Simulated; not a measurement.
**Polymorphs of Y₃Ni**

Computed with an electronic-structure code, DFT PBE, scalar-relativistic, plane waves, PAW. Settings: cutoff 420 eV, Γ-centred meshes no coarser than 0.19 Å⁻¹ for metals and 0.3 Å⁻¹ for insulators (2π included), Gaussian smearing.

These are static lattice energies at zero pressure. Only the structures computed here compete, so a lower one can exist. For metals, differences of a few meV/atom aren't resolved. 

| # | started from | space group | atoms | V (Å³/atom) | ΔE (meV/atom) | gap on mesh (eV) |
| --- | --- | --- | --- | --- | --- | --- |
| 1 | database cell | Pnma (No. 62) | 16 | 26.4 | 0 | 0.00 |
| 2 | Li3N type | P6/mmm (No. 191) | 4 | 29.4 | 366 | 0.00 |
| 3 | Cu3Au (L1_2) type | Pm-3m (No. 221) | 4 | 25.3 | 395 | 0.00 |
| 4 | BiF3 (D0_3) type | Fm-3m (No. 225) | 4 | 25.3 | 471 | 0.00 |
| 5 | ReO3 type | Pm-3m (No. 221) | 4 | 37.3 | 486 | 0.00 |

The lowest structure: Space group Pnma (No. 62), orthorhombic, a = 6.879 Å, b = 9.650 Å, c = 6.370 Å. Around Y on Wyckoff site d (8 atoms of the primitive cell) lie 2 Ni at 2.77–2.86 Å (next Ni at 3.43 Å); Y on Wyckoff site c (4 atoms of the primitive cell) has 2 Ni at 2.74–2.80 Å; around Ni lie 6 Y at 2.74–2.86 Å (next Y at 3.43 Å). Its energy against the elements is -0.25 eV/atom. Energies over the elements count from the lowest elemental structures computed at the same level, with no empirical corrections.

Space group Pnma (No. 62). a = 6.879 Å, b = 9.650 Å, c = 6.370 Å, α = 90.00°, β = 90.00°, γ = 90.00°
| atom | site | symmetry | x | y | z |
| --- | --- | --- | --- | --- | --- |
| Y | 8d | 1 | 0.6779 | 0.0671 | 0.3204 |
| Y | 4c | .m. | 0.5343 | 0.2500 | 0.8589 |
| Ni | 4c | .m. | 0.8908 | 0.2500 | 0.0523 |

The second: Space group P6/mmm (No. 191), hexagonal, a = 5.288 Å, c = 4.859 Å. Y on Wyckoff site b (1 atom of the primitive cell) is coordinated by 2 Ni at 2.43 Å; around Y on Wyckoff site c (2 atoms of the primitive cell) lie 3 Y at 3.05 Å and 3 Ni at 3.05 Å; Ni has 2 Y at 2.43 Å and 6 Y at 3.05 Å.

(1) Which structure would take over first under pressure, if all were incompressible?

## Answers

(1) Number 3, Pm-3m (No. 221), has the least ΔE/ΔV: 395 meV/atom over 26.43 − 25.33 Å³/atom, about 58 GPa. This crude estimate ignores compression.

Timing: 9 of the runs behind this took 7.2 s to 7.2 min of wall time each (median 25 s), on 1 to 4 threads of various Arm Neoverse and Intel Xeon processors (where recorded). Launch command of the longest: `dft run input.yaml --threads 4 --pin off --max-ram 10240MiB --backend cpu --events-out ev --progress --plain --runs-dir out`. Some hosts were shared, and the program was a development build.
